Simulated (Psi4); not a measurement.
**C5H6 (cyclopentadiene): CAM-B3LYP/6-31G(d) (spherical functions)**

Aim: the vertical singlet–triplet gap of C5H6 (cyclopentadiene) at CAM-B3LYP/6-31G* (spherical functions), from 2 runs. 

Program for the calculation: Psi4 1.11.

**What was measured.**

NIST CCCBDB quotes, for the gas: dipole moment 0.42 D.

The results are compared with them further down.

## 1. Starting point

C5H6 has 11 atoms, charge 0, and is taken as a singlet. SMILES: `C1=CCC=C1`. The coordinates come from a PBE0-D4/def2-TZVP relaxation.

Bond lengths: C1–C2 1.342 Å, C2–C3 1.493 Å, C3–C4 1.493 Å, C1–C5 1.460 Å, C4–C5 1.342 Å, C1–H6 1.082 Å, C2–H7 1.081 Å, C3–H8 1.098 Å, C3–H9 1.098 Å, C4–H10 1.081 Å, C5–H11 1.082 Å. Some angles: C1–C2–C3 109.1°, C2–C1–C5 109.2°, C2–C3–C4 103.4°, C3–C4–C5 109.1°, C1–C5–C4 109.2°, C1–C2–H7 126.8°, C3–C2–H7 124.1°, C2–C1–H6 126.1°, C5–C1–H6 124.7°, C2–C3–H8 112.0°.

## 2. A single-point energy at CAM-B3LYP/6-31G(d) (spherical functions)

The input, c5h6.xyz:

```xyz
11
C5H6
C     -1.190900     0.435600    -0.253200
C     -0.728000     0.015400     0.934400
C      0.696000    -0.404800     0.781800
C      0.975900    -0.162000    -0.664000
C     -0.129400     0.325400    -1.248800
H     -2.189500     0.800700    -0.455900
H     -1.275300    -0.023600     1.866100
H      0.845500    -1.456900     1.058000
H      1.366100     0.173100     1.432000
H      1.927600    -0.357200    -1.138600
H     -0.232600     0.597500    -2.291400
```

The input, run.py:

```python
import psi4

psi4.set_memory(1600000000)
psi4.set_num_threads(1)
psi4.core.set_output_file('c5h6.out', False)

with open('c5h6.xyz') as f:
    atoms = ''.join(f.readlines()[2:])
molecule = psi4.geometry('0 1\n' + atoms + 'symmetry c1')

options = {'puream': True, 'e_convergence': 1e-09, 'd_convergence': 1e-08, 'scf_type': 'pk', 'dft_radial_points': 99, 'dft_spherical_points': 590}
psi4.set_options(options)

e, wfn = psi4.energy("cam-b3lyp/6-31G*", return_wfn=True)
psi4.oeprop(wfn, "MULLIKEN_CHARGES", "DIPOLE", "WIBERG_LOWDIN_INDICES")
print(f'total energy {e:.8f} hartree = {e * 27.211386:.5f} eV')
for k, v in sorted(psi4.core.scalar_variables().items()):
    print(f'{k:45s} {v:18.10f}')
```

On the command line:

```
$ python run.py
```

c5h6.out, cut to the lines that bear on the results:

```text
[...]
  Running in c1 symmetry.
[...]
  Nuclear repulsion =  157.413912324004343
[...]
  Multiplicity = 1
[...]
  Nalpha       = 18
  Nbeta        = 18
[...]
    Number of basis functions: 82
[...]
   @RKS iter   1:  -193.76360600095595   -2.75854e-01   7.37201e-03 DIIS/ADIIS
[...]
   @RKS iter  11:  -193.97575905844266   -1.79057e-12   2.70945e-09 DIIS
[...]
    Orbital Energies [Eh]
    ---------------------
    Doubly Occupied:
       1A    -10.249870     2A    -10.243122     3A    -10.242934
       4A    -10.241993     5A    -10.241967     6A     -0.935036
       7A     -0.777422     8A     -0.777078     9A     -0.617266
      10A     -0.595805    11A     -0.580495    12A     -0.500134
      13A     -0.456274    14A     -0.431524    15A     -0.416681
      16A     -0.415590    17A     -0.353799    18A     -0.267499
[...]
  @RKS Final Energy:  -193.97575905844266
   => Energetics <=
    Nuclear Repulsion Energy =            157.4139123240043432
    One-Electron Energy =                -571.6842387302122006
    Two-Electron Energy =                 241.4413758336166325
    DFT Exchange-Correlation Energy =     -21.1468084858514338
    Empirical Dispersion Energy =           0.0000000000000000
    VV10 Nonlocal Energy =                  0.0000000000000000
    Total Energy =                       -193.9757590584426623
[...]
 Multipole Moments:
 ------------------------------------------------------------------------------------
     Multipole            Electronic (a.u.)      Nuclear  (a.u.)        Total (a.u.)
 ------------------------------------------------------------------------------------
 L = 1.  Multiply by 2.5417464519 to convert [e a0] to [Debye]
 Dipole X            :         -0.6524053            0.7609226            0.1085173
 Dipole Y            :          0.3779713           -0.4410810           -0.0631096
 Dipole Z            :         -0.7374113            0.8601215            0.1227102
 Magnitude           :                                                    0.1755466
[...]
  Mulliken Charges: (a.u.)
   Center  Symbol    Alpha    Beta     Spin     Total
       1     C     3.05973  3.05973  0.00000 -0.11946
       2     C     3.06832  3.06832  0.00000 -0.13663
       3     C     3.17413  3.17413  0.00000 -0.34825
       4     C     3.06831  3.06831  0.00000 -0.13663
       5     C     3.05973  3.05973  0.00000 -0.11946
       6     H     0.43539  0.43539  0.00000  0.12922
       7     H     0.43378  0.43378  0.00000  0.13243
       8     H     0.41571  0.41571  0.00000  0.16859
       9     H     0.41573  0.41573  0.00000  0.16853
      10     H     0.43378  0.43378  0.00000  0.13243
      11     H     0.43539  0.43539  0.00000  0.12922
[...]
```

The script printed:

```text
total energy -193.97575906 hartree = -5278.34925 eV
CURRENT ENERGY                                   -193.9757590584
CURRENT REFERENCE ENERGY                         -193.9757590584
DD SOLVATION ENERGY                                 0.0000000000
DFT FUNCTIONAL TOTAL ENERGY                      -193.9757590584
DFT TOTAL ENERGY                                 -193.9757590584
DFT VV10 ENERGY                                     0.0000000000
DFT XC ENERGY                                     -21.1468084859
GRID ELECTRONS ALPHA                               17.9999999385
GRID ELECTRONS BETA                                17.9999999385
GRID ELECTRONS TOTAL                               35.9999998771
NUCLEAR REPULSION ENERGY                          157.4139123240
ONE-ELECTRON ENERGY                              -571.6842387302
PCM POLARIZATION ENERGY                             0.0000000000
PE ENERGY                                           0.0000000000
SCF ITERATION ENERGY                             -193.9757590584
SCF ITERATIONS                                     11.0000000000
SCF TOTAL ENERGY                                 -193.9757590584
TWO-ELECTRON ENERGY                               241.4413758336
XC GRID RADIAL POINTS                              99.0000000000
XC GRID SPHERICAL POINTS                          590.0000000000
XC GRID TOTAL POINTS                           597326.0000000000
```

Wall time 26 s (1 thread of Intel Xeon Platinum 8488C (Sapphire Rapids), shared host); peak memory 1 GiB.

## 3. The triplet, same level

The input, run_ase.py:

```python
import numpy as np
from ase.calculators.psi4 import Psi4
from ase import Atoms

atoms = Atoms(['C', 'C', 'C', 'C', 'C', 'H', 'H', 'H', 'H', 'H', 'H'], positions=[
    [-1.190900, 0.435600, -0.253200],
    [-0.728000, 0.015400, 0.934400],
    [0.696000, -0.404800, 0.781800],
    [0.975900, -0.162000, -0.664000],
    [-0.129400, 0.325400, -1.248800],
    [-2.189500, 0.800700, -0.455900],
    [-1.275300, -0.023600, 1.866100],
    [0.845500, -1.456900, 1.058000],
    [1.366100, 0.173100, 1.432000],
    [1.927600, -0.357200, -1.138600],
    [-0.232600, 0.597500, -2.291400],
])
calc = Psi4(atoms=atoms, method='cam-b3lyp', basis='6-31G*', memory='1600MB', num_threads=1, charge=0, multiplicity=3, label='calc', reference='uks')
calc.psi4.set_options({'puream': True, 'e_convergence': 1e-09, 'd_convergence': 1e-08, 'scf_type': 'pk', 'dft_radial_points': 99, 'dft_spherical_points': 590, 'maxiter': 100})
atoms.calc = calc

print(f'energy: {atoms.get_potential_energy():.6f} eV')
```

On the command line:

```
$ python run_ase.py
```

calc.dat, cut to the lines that bear on the results:

```text
[...]
  Running in c1 symmetry.
[...]
  Nuclear repulsion =  157.413912324004343
[...]
  Multiplicity = 3
[...]
  Nalpha       = 19
  Nbeta        = 17
[...]
    Number of basis functions: 82
[...]
   @UKS iter   1:  -193.65785252725559   -1.70100e-01   7.06922e-03 DIIS/ADIIS
[...]
   @UKS iter  13:  -193.85550097755993   -4.37694e-12   7.14292e-09 DIIS
[...]
   @S^2 Observed:                2.006533061E+00
[...]
    Orbital Energies [Eh]
    ---------------------
    Alpha Occupied:
       1A    -10.251691     2A    -10.251431     3A    -10.249129
       4A    -10.249107     5A    -10.244652     6A     -0.952156
       7A     -0.803843     8A     -0.779261     9A     -0.627620
      10A     -0.606009    11A     -0.587864    12A     -0.509995
      13A     -0.468397    14A     -0.439998    15A     -0.420848
      16A     -0.418927    17A     -0.384351    18A     -0.322116
      19A     -0.145594
    Alpha Virtual:
      20A      0.107948    21A      0.163105    22A      0.200884
      23A      0.215334    24A      0.223217    25A      0.225698
[...]
  @UKS Final Energy:  -193.85550097755993
   => Energetics <=
    Nuclear Repulsion Energy =            157.4139123240043432
    One-Electron Energy =                -571.4067577961009192
    Two-Electron Energy =                 241.3151383929798897
    DFT Exchange-Correlation Energy =     -21.1777938984432481
    Empirical Dispersion Energy =           0.0000000000000000
    VV10 Nonlocal Energy =                  0.0000000000000000
    Total Energy =                       -193.8555009775599274
[...]
 Multipole Moments:
 ------------------------------------------------------------------------------------
     Multipole            Electronic (a.u.)      Nuclear  (a.u.)        Total (a.u.)
 ------------------------------------------------------------------------------------
 L = 1.  Multiply by 2.5417464519 to convert [e a0] to [Debye]
 Dipole X            :         -0.7604949            0.7609226            0.0004276
 Dipole Y            :          0.4405755           -0.4410810           -0.0005054
 Dipole Z            :         -0.8596063            0.8601215            0.0005152
 Magnitude           :                                                    0.0008389
[...]
```

On the terminal:

```text
energy: -5275.076870 eV
```

It took 45 s on 1 thread of Intel Xeon Platinum 8488C (Sapphire Rapids), shared host; peak memory 1 GiB.

## 4. What came out

At CAM-B3LYP/6-31G* (spherical functions):

| quantity | value |
| --- | --- |
| singlet: total energy | -193.97576 Eh |
| singlet: dipole moment | 0.45 D |
| singlet: HOMO energy | -7.28 eV |
| singlet: LUMO energy | 1.18 eV |
| singlet: HOMO–LUMO gap | 8.46 eV |
| triplet: total energy | -193.85550 Eh |
| triplet: dipole moment | 0.00 D |
| triplet: HOMO energy (highest over α and β) | -3.96 eV |
| triplet: LUMO energy (lowest over α and β) | -2.09 eV |
| triplet: ⟨S²⟩ | 2.007 |
| vertical energy of the triplet above the singlet | 3.272 eV |

In words: At this shape the triplet lies 3.27 eV (316 kJ/mol) above the singlet. Mulliken charges (singlet) run from -0.35 on C3 to +0.17 on H8. At CAM-B3LYP/6-31G*: The measured dipole moment is 0.42 D (NIST CCCBDB); the computed value is 0.03 D (6 %) too high.
